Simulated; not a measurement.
Candidates compared on computed values. At a fixed gate capacitance, leakage is set by how thick the film may be and how fast states decay in it.

The yardstick is α-quartz SiO2. Target: an equivalent oxide thickness (EOT) of 1.0 nm, defined with 3.9 for SiO2. Assumed for all rows: a barrier of 0.3 times the gap and a tunnelling mass of 0.3 mₑ.

Levels of theory: gap: HSE06, on its own or a semilocal cell; ε₀, ε∞: LDA, linear response, mean over directions (which differ by under 30 %). Cells of the HSE06 gaps: its own cell for BaF2, CdF2, SrCl2; the r²SCAN cell for α-quartz SiO2.

Spin–orbit coupling is left out unless named; it moves the gap of BaF2, CdF2, SrCl2 by under 0.05 eV.

Working rules: thickness t = EOT × ε₀/3.9; decay constant k = 5.123 nm⁻¹ × √(m φ/eV); attenuation 2kt/ln 10 = 0.8686 k t decades.

| crystal | E_g (eV) | ε₀ (static) | ε∞ | measured gap (eV) | thickness (nm) | decay constant (1/nm) | attenuation (decades) |
|---|---|---|---|---|---|---|---|
| BaF2 (fluorite) | 8.74 | 7.67 | 2.47 | 10.50 | 1.967 | 4.544 | 7.76 |
| CdF2 (fluorite) | 5.14 | 7.95 | 2.93 | 7.80 | ? | ? | ? |
| SrCl2 (fluorite) | 6.57 | 7.23 | 3.13 | 7.50 | ? | ? | ? |
| α-quartz SiO2, reference | 7.78 | 4.75 | 2.54 | – | 1.218 | 4.287 | 4.54 |

Fill in the missing entries.


- SrCl2: t = 1.0 × 7.23/3.9 = 1.854 nm; k = 5.123 × √(0.3 × 0.3 × 6.57) = 3.939 1/nm; attenuation: 0.8686 × 3.939 × 1.854 = 6.34 decades.
- CdF2: t = 1.0 × 7.95/3.9 = 2.038 nm; k = 5.123 × √(0.3 × 0.3 × 5.14) = 3.484 1/nm; attenuation: 0.8686 × 3.484 × 2.038 = 6.17 decades.

In order of attenuation, highest first: BaF2 (7.76 ± 1.3) ≈ SrCl2 (6.34 ± 1.1) ≈ CdF2 (6.17 ± 1.0), α-quartz SiO2 (4.54 ± 0.75). The ± follows from allowances picked for this note (gap 23 %, the root-mean-square miss of the measured rows, ε₀ 12 %), carried to first order and added in quadrature; ≈ joins neighbours closer than their two ± added in quadrature. On this figure 3 of 3 candidates do clearly better than the reference.

Gap, computed minus measured: BaF2 −1.76 eV, CdF2 −2.66 eV, SrCl2 −0.93 eV.

Real barriers are band offsets to the channel, which are not computed here, and gate films are mostly amorphous or polycrystalline. Soft polar modes that raise ε₀ also scatter channel carriers. HSE06 gaps come from coarse meshes and special points. Where several phases of a formula are at hand, those over 0.1 eV/atom above the lowest were not drawn (by r²SCAN where it compared them, else by the largest value; a layered or molecular lowest phase counts only with a dispersion term); other phases could lie lower still. Crystals of Pb, Bi, Tl or Hg, those whose gap spin–orbit coupling moves by over 0.3 eV, and those of Te, I or Sb with no such test at hand were not drawn. The rows are a sample and no shortlist: familiar crystals first, some related and some not, whatever their agreement with measurement; tables with many equal figures were not kept. Limits of the draw: gap over 3.5 eV, ε₀ under 150; for ε, a gap over 0.5 eV at its level, values under 300, no layered crystals; no unfamiliar magnets, and cubic perovskites only if shown or known to be stable. As a rule kept out of such tables: 4f compounds, open-shell compounds run without a Hubbard term, cells found unstable in the tests at hand, cells close to a higher symmetry, and runs set to a pressure or over 12 % in volume from the crystal's fullest run. A dash marks a value that is not given here.

A measured value of the kinds listed is shown where the reference table holds a checked lead value of that kind for the structure, not marked there as doubtful, approximate or recalled, whatever its agreement with ours; values from the Materials Project, the COD, web pages and sources after 2024 are not used, and direct gaps only where our runs find the gap direct. Sources of the measured entries: BaF2 gap (temperature not stated), SrCl2 gap (temperature not stated), as given in Aguado et al. 1999, arXiv:cond-mat/9901145. CdF2 gap (indirect W–Γ; temperature not stated), as given in Cappellini et al. 2013, arXiv:1302.2571. Differences from them hold thermal and zero-point effects unless the basis says static lattice.
